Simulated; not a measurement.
**C₂H₆O (SMILES CCO): a relaxed scan of the dihedral angle H4–C1–C2–O3**

How does the energy rise as the dihedral angle H4–C1–C2–O3 leaves its equilibrium value, and do density functionals follow CCSD(T)? At each value the rest of the molecule is relaxed at PBE0-D4 with the four atoms held in place.

Computed with an electronic-structure code, Gaussian basis. Level: single points in def2-TZVPP.

Levels: PBE-D4, r2SCAN-D4, PBE0-D4, B3LYP-D4, wB97M-V, Hartree-Fock, MP2, CCSD, CCSD(T). The scan takes -176.9, -163.5, -150.2, -136.9, -123.5, -110.2, -96.9, -83.5, -70.2°.

Correlated methods freeze the cores. B3LYP uses VWN-RPA correlation.

39 further runs of the same task are left out: 39 set aside as unsound or not needed.

### 1 The system as given

SMILES `CCO`, 9 atoms, charge 0, spin multiplicity 1.

Atoms are counted from 1 here; the program's logs count them from 0.

Bond lengths: C1–C2 1.525 Å, C1–H4 1.087 Å, C1–H5 1.088 Å, C1–H6 1.089 Å, C2–O3 1.409 Å, C2–H7 1.092 Å, C2–H8 1.100 Å, O3–H9 0.964 Å. Angles: C2–C1–H4 110.0°, C2–C1–H5 110.1°, C2–C1–H6 110.5°, H4–C1–H5 108.9°, H4–C1–H6 108.6°, H5–C1–H6 108.6°, C1–C2–O3 112.8°, C1–C2–H7 110.3°, C1–C2–H8 109.8°, O3–C2–H7 105.3°, O3–C2–H8 110.2°, H7–C2–H8 108.3°, C2–O3–H9 108.6°.

Coordinates:

```xyz
9

C    -0.5419    0.5764   -0.4677
C     0.3082   -0.6076   -0.0194
O     1.1988   -0.2765    1.0206
H    -1.1750    0.2858   -1.3015
H     0.0976    1.3986   -0.7802
H    -1.1770    0.9207    0.3477
H     0.9405   -0.9527   -0.8404
H    -0.3443   -1.4386    0.2882
H     0.6931    0.0939    1.7526
```

### 2 Relaxation at PBE0-D4

Contents of relax/in.yaml:

```yaml
crystal:
  periodic: [false, false, false]
  atoms:
    - {symbol: C, position_ang: [-0.541890, 0.576410, -0.467720]}
    - {symbol: C, position_ang: [0.308170, -0.607600, -0.019360]}
    - {symbol: O, position_ang: [1.198810, -0.276480, 1.020600]}
    - {symbol: H, position_ang: [-1.175050, 0.285810, -1.301490]}
    - {symbol: H, position_ang: [0.097640, 1.398620, -0.780210]}
    - {symbol: H, position_ang: [-1.176960, 0.920710, 0.347710]}
    - {symbol: H, position_ang: [0.940500, -0.952680, -0.840350]}
    - {symbol: H, position_ang: [-0.344300, -1.438640, 0.288170]}
    - {symbol: H, position_ang: [0.693090, 0.093860, 1.752640]}
basis:
  gaussian: {orbitals: def2-TZVP}
hamiltonian: {xc: pbe0, dispersion: d4}
relax: {f_tol: 0.005, max_steps: 200}
```

No record of the launch command was kept for these runs.

Further steps of the session: Reference energies at the minimum; H4–C1–C2–O3 = -176.9°; H4–C1–C2–O3 = -163.5°; H4–C1–C2–O3 = -150.2°; H4–C1–C2–O3 = -136.9°; H4–C1–C2–O3 = -123.5°; H4–C1–C2–O3 = -110.2°; H4–C1–C2–O3 = -96.9°; H4–C1–C2–O3 = -83.5°; H4–C1–C2–O3 = -70.2°.

**Question.** What will these runs give? Wanted: highest point, CCSD(T); lowest point, CCSD(T); RMS deviation from CCSD(T); largest T1 diagnostic.

The runs gave:

```
                  quantity                                                                                                                      value
    highest point, CCSD(T)                                                                                                       0.164 eV at -123.5 °
     lowest point, CCSD(T)                                                                                                        0.000 eV at 177.2 °
RMS deviation from CCSD(T)  PBE-D4 0.005, r2SCAN-D4 0.001, PBE0-D4 0.005, B3LYP-D4 0.004, wB97M-V 0.007, Hartree-Fock 0.006, MP2 0.002, CCSD 0.000 eV
     largest T1 diagnostic                                                                                                                      0.009
```

In words: Over the points sampled the torsion costs at most 0.164 eV, a hindered rotation that is fast at room temperature. The curve of CCSD lies nearest to CCSD(T), that of wB97M-V farthest.

**Sources of the measured values.**

The OH-stretch overtones were measured at 298 K on vapour in nitrogen at 654 torr, by broadband cavity-enhanced absorption at 1 nm resolution. The fifth overtone (6←0) has two bands, centred at 512.49 and 516.80 nm, and the sixth (7←0) has two at 450.88 and 454.84 nm [3]. The pairs may reflect the trans and gauche conformers. Anharmonicity places these levels roughly 15 to 20 % below the same multiples of the harmonic OH frequency.

In the binding-energy spectrum from electron momentum spectroscopy, the first ionisation band of the gas lies at 10.7 eV and is assigned to the highest occupied orbitals of both conformers [4]. At a resolution of about 1.2 eV it is a value for the conformer mixture, and cannot test the small difference between the two forms.

The lower modes come from ices, so they include a matrix shift of either sign. For ethanol diluted in CO ice at 15 K, infrared transmission gives the CC stretch at 884.7 cm⁻¹, the CH₃ rock at 1084.8 cm⁻¹ and a CH₃ symmetric deformation peak at 1372.1 cm⁻¹ [1].

A band at 1030 cm⁻¹, seen by reflection–absorption infrared spectroscopy at 10 K, is assigned to ν₁₁ of CH₃CH₂¹⁸OH formed in an ice of C₂H₂, ¹⁸O₂ and H [2]. It should be compared only with a calculation for the ¹⁸O species.

Most doubtful is a second peak in CO ice, at 1396.2 cm⁻¹, also tabulated as CH₃ symmetric deformation [1]; CH₂ wagging falls in the same region and may contribute.

Sources

[1] "Infrared spectra of complex organic molecules in astronomically relevant ice matrices. I. Acetaldehyde, ethanol, and dimethyl ether" (2017, arXiv:1712.04796)
[2] "Formation of complex molecules in translucent clouds: Acetaldehyde, vinyl alcohol, ketene, and ethanol via nonenergetic processing of C2H2 ice" (2020, arXiv:2002.06971)
[3] "Absorption cross-sections for the 5th and 6th vibrational overtones in a series of short chained alcohols using incoherent broadband cavity enhanced-absorption spectroscopy (IBBCEAS)" (2024, arXiv:2411.12695)
[4] "Hyperconjugative Effect on the Electronic Wavefunctions of Ethanol" (2008, arXiv:0808.4072)

Time and hardware: 256 timed runs behind this (inputs of 9 atoms) took 1.4 to 34 s of wall time each (median 2.9 s), on 2 threads (processor not recorded). The program was a development build.
